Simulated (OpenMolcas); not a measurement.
**NH3 (SMILES N): SVWN5/def2-TZVPPD**

We compute energy and forces of NH3. 

The results are computed with OpenMolcas 26.06.

**Experimental background.**

NIST CCCBDB quotes, for the gas: dipole moment 1.47 D.

The results are compared with them further down.

### 1 The system as given

NH3 has 4 atoms, charge 0, and is taken as a singlet. SMILES: `N`. The coordinates come from a PBE0-D4/def2-TZVP relaxation.

Bond lengths: N1–H2 1.013 Å, N1–H3 1.013 Å, N1–H4 1.013 Å. Angles: H2–N1–H3 107.1°, H2–N1–H4 107.1°, H3–N1–H4 107.1°.

### 2 Energy and forces at SVWN5/def2-TZVPPD

mol.inp reads:

```
* H3N Kohn-Sham DFT

&GATEWAY
 BasLib=$CurrDir
 Coord
 4
 angstrom
 N       -0.069910       0.249470       0.110930
 H        0.490470      -0.301820       0.749180
 H       -0.887480      -0.301940      -0.118910
 H        0.466920       0.354280      -0.741200
 Basis=def2-TZVPPD
 Group=NoSym

&SEWARD
 GridInput
 Grid=UltraFine
 End of Grid

&SCF
 KSDFT=SVWN5
 Thresholds=1e-10 1e-07 1e-07 1e-05
 PrOrbitals=0

&ALASKA
```

The basis set def2-TZVPPD is read from a file made from the Basis Set Exchange's data (not shown).

Run with:

```
$ export MOLCAS_MEM=1860
$ pymolcas mol.inp > mol.log
```

The program printed:

```text
--- Start Module: gateway ---
[...]
--- Stop Module: gateway /rc=_RC_ALL_IS_WELL_ ---
[...]
      Basis functions           88
[...]
--- Start Module: scf ---
[...]
       Convergence after  11 Iterations
[...]
::    Total KS-DFT energy                             -56.1054153348
[...]
      Total spin, S                                     0.0000000000
[...]
      Total electronic charge=   10.000000
      Total            charge=   -0.000000
[...]
      Dipole Moment (debye):
      Origin of the operator (angstrom)=   -0.0534    0.1904    0.0847
                   X=  3.7420E-01               Y= -1.3354E+00               Z= -5.9379E-01           Total=  1.5086E+00
      Quadrupole Moment (debye*angstrom):
[...]
--- Stop Module: scf /rc=_RC_ALL_IS_WELL_ ---
[...]
--- Start Module: alaska ---
[...]
 *              Molecular gradients               *
 **************************************************
  Irreducible representation: a
 ------------------------------------------------------------------------------------------
                              X                       Y                       Z
 ------------------------------------------------------------------------------------------
  N1                1.79158175448552E-03   -6.40326157605298E-03   -2.85066009123502E-03
  H2               -4.49025470845155E-03    3.95728686946017E-03   -5.60378227377178E-03
  H3                6.99606856774215E-03    3.95953876542765E-03    1.63122647220126E-03
  H4               -4.29739561378661E-03   -1.51356405883896E-03    6.82321589279455E-03
 ------------------------------------------------------------------------------------------
--- Stop Module: alaska /rc=_RC_ALL_IS_WELL_ ---
[...]
```

Wall time 14 s (1 thread of Arm Neoverse V1, shared host); peak memory 0.48 GiB.

### 3 Outcome

At SVWN5/def2-TZVPPD:

```
                quantity         value
            total energy  -56.10542 Eh
           dipole moment        1.51 D
             HOMO energy      -6.22 eV
             LUMO energy      -0.32 eV
           HOMO–LUMO gap       5.90 eV
largest force on an atom    0.422 eV/Å
```

The largest force is 0.42 eV/Å: the shape isn't a stationary point for this species at this level. Experiment gives 1.47 D for the dipole moment (NIST CCCBDB), so the computed value is 0.04 D (2.6 %) too high.
